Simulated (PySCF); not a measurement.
# C2H3F (SMILES C=CF): HF/aug-cc-pVDZ

Wanted: energy and one-electron properties of C2H3F. 

Program for the calculation: PySCF 2.14.0.

4 further runs of the same task are left out: 3 that didn't finish, 1 set aside as unsound or not needed.

**The experiment to reproduce.**

NIST CCCBDB quotes, for the gas: dipole moment 1.43 D.

The results are compared with them further down.

### Step 1. Starting point

C2H3F has 6 atoms, charge 0, and is taken as a singlet. As SMILES, `C=CF`. The coordinates come from a PBE0-D4/def2-TZVP relaxation.

Bond lengths: C1–C2 1.316 Å, C2–F3 1.336 Å, C1–H4 1.082 Å, C1–H5 1.081 Å, C2–H6 1.084 Å. Angles: C1–C2–F3 122.3°, C1–C2–H6 125.7°, F3–C2–H6 112.0°, C2–C1–H4 121.6°, C2–C1–H5 119.2°, H4–C1–H5 119.2°.

### Step 2. Energy and one-electron properties at HF/aug-cc-pVDZ

start.xyz

```xyz
6
C2H3F
C     -0.536200     0.076400    -0.442800
C      0.490000    -0.016300     0.376600
F      0.966200    -1.192400     0.795500
H     -1.043900    -0.803300    -0.816600
H     -0.880200     1.054100    -0.749700
H      1.046100     0.817400     0.790700
```

job.py

```python
import numpy
from pyscf import gto, scf, lo

molecule = gto.M(
    atom='start.xyz',
    verbose=3,
    max_memory=40,
    basis='aug-cc-pvdz',
)

mf = molecule.RHF()
mf.direct_scf_tol = 1e-10
mf.conv_tol = 1e-08
mf.max_cycle = 60
mf.kernel()

etot = mf.e_tot
print('E = %.10f Eh' % etot)
mf.analyze()
quad = mf.quad_moment()
occ = mf.mo_coeff[:, mf.mo_occ > 0]
iaos = lo.vec_lowdin(lo.iao.iao(molecule, occ), mf.get_ovlp())
c = iaos.T @ mf.get_ovlp() @ occ
pop_iao, q_iao = scf.hf.mulliken_pop(lo.iao.reference_mol(molecule), (c * mf.mo_occ[mf.mo_occ > 0]) @ c.T, numpy.eye(c.shape[0]), verbose=0)
print('IAO charges', numpy.round(q_iao, 4))
```

Run with:

```sh
$ OMP_NUM_THREADS=1 python job.py
```

The log of the run:

```text
converged SCF energy = -176.90824197333
[... 8 lines left out ...]
MO #7   energy= -0.74133247886212  occ= 2
[... 9 lines left out ...]
MO #17  energy= 0.106155126970073  occ= 0
[... 9 lines left out ...]
MO #27  energy= 0.295259518867113  occ= 0
[... 9 lines left out ...]
MO #37  energy= 0.514901685072481  occ= 0
[... 9 lines left out ...]
MO #47  energy= 0.699826691446417  occ= 0
[... 9 lines left out ...]
MO #57  energy= 1.17419070078423   occ= 0
[... 9 lines left out ...]
MO #67  energy= 1.62980797098923   occ= 0
[... 9 lines left out ...]
MO #77  energy= 2.0943755116187    occ= 0
[... 9 lines left out ...]
MO #87  energy= 2.83851142533499   occ= 0
[... 16 lines left out ...]
Dipole moment(X, Y, Z, Debye): -0.51738,  1.41338, -0.45948
[... 2 lines left out ...]
IAO charges [-0.3537  0.2156 -0.3293  0.1584  0.1588  0.1502]
```

It took 6 s on 1 thread of Intel Xeon Platinum 8488C (Sapphire Rapids), shared host; peak memory 0.12 GiB.

Atomic charges (e):

| atom | Mulliken | IAO |
| --- | --- | --- |
| C1 | +0.291 | -0.354 |
| C2 | +0.925 | +0.216 |
| F3 | -0.597 | -0.329 |
| H4 | -0.222 | +0.158 |
| H5 | -0.215 | +0.159 |
| H6 | -0.182 | +0.150 |

### Step 3. What came out

Level: HF/aug-cc-pVDZ.

| quantity | value |
| --- | --- |
| total energy | -176.90824 Eh |
| dipole moment | 1.57 D |
| HOMO energy | -10.50 eV |
| LUMO energy | 1.02 eV |
| HOMO–LUMO gap | 11.52 eV |

In words: Mulliken charges run from -0.60 on F3 to +0.92 on C2; in a basis this large or diffuse they mean little. Experiment gives 1.43 D for the dipole moment (NIST CCCBDB), so the computed value is 0.14 D (10 %) too high.
